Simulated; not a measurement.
We consider fcc Al, described by PBE (PAW).

Run with plane-wave cutoff 520 eV, 28×28×28 k mesh, Fermi–Dirac smearing of a width set by the program, scalar-relativistic PAW data made under PBE.

Computed at the level's own relaxed cell.

```yaml
crystal:
  lattice:
    - [0.00000, 2.01986, 2.01986]
    - [2.01986, 0.00000, 2.01986]
    - [2.01986, 2.01986, 0.00000]
  atoms:
    - { symbol: Al, position: [0.00000, 0.00000, 0.00000] }
```

Question: Give the elastic tensor (Voigt notation, GPa, ions relaxed, in the Cartesian axes of the cell as printed).

Answer: 
```
  104.7    64.6    64.6     0.0     0.0     0.0
   64.6   104.7    64.6     0.0     0.0     0.0
   64.6    64.6   104.7     0.0     0.0     0.0
    0.0     0.0     0.0    27.7     0.0     0.0
    0.0     0.0     0.0     0.0    27.7     0.0
    0.0     0.0     0.0     0.0     0.0    27.7
```

Measured, for comparison: elastic constant C11 114 GPa, elastic constant C12 61.9 GPa, elastic constant C44 31.6 GPa (0 K, low-temperature values given for 0 K; zero-point effects included; as tabulated in Li et al. (2021), arXiv:2102.01972). Computed (rounded) less measured: elastic constant C11 -8 %, elastic constant C12 +4 %, elastic constant C44 -12 %.

The computed numbers hold no vibrational or temperature effects.
